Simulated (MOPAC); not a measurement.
# NO2 (nitrogen dioxide) at PM3

What is the adiabatic ionisation energy of NO2 (nitrogen dioxide) at PM3? 

The calculation is run with MOPAC 23.2.5.

9 further runs of the same task are left out: 9 set aside as unsound or not needed.

**Experimental background.**

From NIST CCCBDB, for the gas: dipole moment 0.32 D.

The results are compared with them further down.

**1. The molecule**

The species is NO2 (3 atoms), meant as a doublet with charge 0. SMILES: `[O]N=O`. All atoms were displaced at random from a relaxed shape. The run starts from this shape.

Bond lengths: O1–N2 1.195 Å, N2–O3 1.178 Å. Angles: O1–N2–O3 136.7°.

**2. A structure relaxation at PM3**

Contents of run.mop:

```
BONDS DOUBLET PRECISE UHF DISP CYCLES=300 GNORM=0.02 PM3 THREADS=1 AUX(PRECISION=6)
nitrogen dioxide
[O]N=O
O      0.204309 +1    -1.094497 +1     0.012314 +1
N     -0.248517 +1     0.000190 +1    -0.145350 +1
O      0.046686 +1     1.101554 +1     0.151839 +1
```

The run is started by

```bash
$ mopac run.mop
```

run.out, shortened:

```text
MOPAC v23.2.5
PM3 CALCULATION RESULTS
[...]
 *  GNORM      - EXIT WHEN GRADIENT NORM DROPS BELOW 0.020
[...]
           Empirical Formula: N O2  =     3 atoms
      MOLECULAR POINT GROUP   :   C2v
[...]
 CYCLE:     1 TIME:   0.000 TIME LEFT:  2.00D  GRAD.:    45.048 HEAT: -1.653427
[...]
 CYCLE:     7 TIME:   0.000 TIME LEFT:  2.00D  GRAD.:     0.002 HEAT: -1.892255
[...]
     SCF FIELD WAS ACHIEVED
[...]
                              SUM =         -1.89225 KCAL/MOL = FINAL HEAT OF FORMATION
          TOTAL ENERGY            =       -746.44583 EV
          ELECTRONIC ENERGY       =      -1541.60105 EV
          CORE-CORE REPULSION     =        795.15522 EV
          COSMO AREA              =         63.61 SQUARE ANGSTROMS
          COSMO VOLUME            =         44.34 CUBIC ANGSTROMS
          GRADIENT NORM           =          0.00172          =       0.00099 PER ATOM
          IONIZATION POTENTIAL    =         10.320317 EV
          ALPHA SOMO LUMO (EV)    =        -10.320 -0.036
          BETA  SOMO LUMO (EV)    =        -12.520 -0.826
          NO. OF ALPHA ELECTRONS  =          9
          NO. OF BETA  ELECTRONS  =          8
          MOLECULAR WEIGHT        =         46.0055         POINT GROUP:  C2v
[...]
                             CARTESIAN COORDINATES
   1    O        0.199985780    -1.090011944     0.010169715
   2    N       -0.241531743    -0.005424678    -0.141710553
   3    O        0.044473425     1.102322350     0.150578016
           Empirical Formula: N O2  =     3 atoms
      MOLECULAR POINT GROUP   :   C2v
[...]
              NET ATOMIC CHARGES AND DIPOLE CONTRIBUTIONS
  ATOM NO.   TYPE          CHARGE      No. of ELECS.   s-Pop       p-Pop
    1          O          -0.410176        6.4102     1.91430     4.49588
    2          N           0.820352        4.1796     1.34174     2.83790
    3          O          -0.410176        6.4102     1.91430     4.49588
 DIPOLE           X         Y         Z       TOTAL
 POINT-CHG.    -1.433    -0.046    -0.875     1.680
 HYBRID         0.427     0.014     0.261     0.501
 SUM           -1.006    -0.032    -0.614     1.179
[...]
                    (S**2)  =    0.756068
[...]
 * JOB ENDED NORMALLY *
[...]
```

Wall time 0.04 s (1 thread of Arm Neoverse V1, shared host).

The path in brief:

```tsv
step	energy from the first frame kept (eV)	largest force (eV/Å)
0	0.0000	1.4202
1	-0.0095	0.3386
2	-0.0100	0.1687
3	-0.0103	0.0491
4	-0.0104	0.0122
5	-0.0104	0.0014
6	-0.0104	0.0001
```

After the run. Bond lengths: O1–N2 1.181 Å, N2–O3 1.181 Å. Angles: O1–N2–O3 137.7°.

**3. The singlet cation: a structure relaxation at PM3**

Contents of run.mop:

```
DISP CHARGE=1 GNORM=0.05 CYCLES=300 PM3 THREADS=1 AUX(PRECISION=6)
NO2 charge 1

O 0.199986 1 -1.090012 1 0.010170 1
N -0.241532 1 -0.005425 1 -0.141711 1
O 0.044473 1 1.102322 1 0.150578 1
```

The run is started by

```bash
$ mopac run.mop
```

run.out, shortened:

```text
MOPAC v23.2.5
PM3 CALCULATION RESULTS
[...]
 *  GNORM      - EXIT WHEN GRADIENT NORM DROPS BELOW 0.050
[...]
           Empirical Formula: N O2  =     3 atoms
      MOLECULAR POINT GROUP   :   C2v
[...]
 CYCLE:     1 TIME:   0.000 TIME LEFT:  2.00D  GRAD.:   226.932 HEAT:  234.3048
[...]
 CYCLE:    12 TIME:   0.000 TIME LEFT:  2.00D  GRAD.:     0.035 HEAT:  208.3534
[...]
     SCF FIELD WAS ACHIEVED
[...]
                              SUM =        208.35337 KCAL/MOL = FINAL HEAT OF FORMATION
          TOTAL ENERGY            =       -737.32872 EV
          ELECTRONIC ENERGY       =      -1543.07193 EV
          CORE-CORE REPULSION     =        805.74321 EV
          COSMO AREA              =         62.79 SQUARE ANGSTROMS
          COSMO VOLUME            =         43.44 CUBIC ANGSTROMS
          GRADIENT NORM           =          0.03468          =       0.02002 PER ATOM
          IONIZATION POTENTIAL    =         21.707215 EV
          HOMO LUMO ENERGIES (EV) =        -21.707 -8.096
          NO. OF FILLED LEVELS    =          8
          MOLECULAR WEIGHT        =         46.0055         POINT GROUP:  D*h
[...]
                             CARTESIAN COORDINATES
   1    O        0.087012730    -1.128870520    -0.062579799
   2    N        0.006243202     0.002462982     0.009561654
   3    O       -0.074386009     1.133800084     0.081788679
           Empirical Formula: N O2  =     3 atoms
      MOLECULAR POINT GROUP   :   D*h
[...]
              NET ATOMIC CHARGES AND DIPOLE CONTRIBUTIONS
  ATOM NO.   TYPE          CHARGE      No. of ELECS.   s-Pop       p-Pop
    1          O          -0.180217        6.1802     1.90287     4.27734
    2          N           1.360433        3.6396     1.11046     2.52911
    3          O          -0.180216        6.1802     1.90287     4.27734
 DIPOLE           X         Y         Z       TOTAL
 POINT-CHG.    -0.000    -0.000    -0.000     0.000
 HYBRID        -0.000    -0.000    -0.000     0.000
 SUM           -0.000    -0.000    -0.000     0.000
[...]
 * JOB ENDED NORMALLY *
[...]
```

Run time: 0.04 s. Hardware: 1 thread of Arm Neoverse V1, shared host.

Steps, from the record of the run:

```tsv
step	energy from the first frame kept (eV)	largest force (eV/Å)
0	0.0000	7.1532
1	-0.3963	5.5048
2	-0.8311	3.0146
3	-0.8707	5.7073
4	-1.0306	1.4979
5	-1.0986	1.8036
6	-1.1217	0.9405
7	-1.1252	0.1058
8	-1.1254	0.0481
9	-1.1254	0.0048
10	-1.1254	0.0015
11	-1.1254	0.0010
```

After the run. Bond lengths: O1–N2 1.137 Å, N2–O3 1.137 Å. Angles: O1–N2–O3 180.0°.

**4. What came out**

Level: PM3.

| quantity | value |
| --- | --- |
| run 1, PM3: total energy at the end | -27.43138 Eh |
| run 1, PM3: dipole moment | 1.18 D |
| run 1, PM3: HOMO energy (over α and β) | -10.32 eV |
| run 1, PM3: LUMO energy (over α and β) | -0.83 eV |
| run 1, PM3: heat of formation | -1.9 kcal/mol |
| run 1, PM3: ⟨S²⟩ | 0.756 |
| singlet cation: total energy at the end | -27.09633 Eh |
| singlet cation: HOMO energy | -21.71 eV |
| singlet cation: LUMO energy | -8.10 eV |
| singlet cation: HOMO–LUMO gap | 13.61 eV |
| singlet cation: heat of formation | 208.4 kcal/mol |
| adiabatic ionisation energy (to the singlet cation, no zero-point term) | 9.117 eV |

**Reading.** The adiabatic ionisation energy (to the singlet cation, no zero-point term) is 9.12 eV (210 kcal/mol). The optimisation (run 1, PM3) took 6 steps and changed the energy by -0.010 eV. Experiment gives 0.32 D for the dipole moment (NIST CCCBDB), so the computed value is 0.86 D (268 %) too high. The optimisation (singlet cation) took 11 steps and changed the energy by -1.125 eV.
